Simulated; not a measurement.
**Question.** Si₂Mo (MoSi2 or CaC2 type, space group No. 139) is relaxed with plane-wave PAW LDA. What lattice parameters of the conventional cell result?

**Answer.** a = 3.174 Å, c = 7.778 Å.

**Question.** Give the free coordinates with the occupied sites.

**Answer.** In one choice of origin and axes:

```
atom  site  symmetry       x       y       z
----  ----  --------  ------  ------  ------
Si      4e       4mm  0.0000  0.0000  0.3352
Mo      2a     4/mmm  0.0000  0.0000  0.0000
```

**Question.** Is it a metal or does it have a gap at this level?

**Answer.** No gap at this level.

Measured, for comparison: a (Å) 3.205 [temperature not stated; as given in Orest Pavlosiuk, Przemysław Wojciech Swatek, Jian-Ping Wang et al., Physical review. B. (2022), arXiv:2202.05362] against 3.174; c (Å) 7.845 [temperature not stated; as given in Orest Pavlosiuk, Przemysław Wojciech Swatek, Jian-Ping Wang et al., Physical review. B. (2022), arXiv:2202.05362] against 7.778. The calculation is for a static lattice.

Space group I4/mmm (MoSi2 or CaC2 type). The cell was relaxed with LDA under the symmetry of its start. No spin polarisation was allowed. Scalar-relativistic: spin–orbit coupling is off unless named, which matters more the heavier the elements.

Potentials: the earlier of the program's two PAW sets. The files were generated under PBE; for other functionals the program regenerates the frozen cores, and for LDA and PBEsol the local potential too.
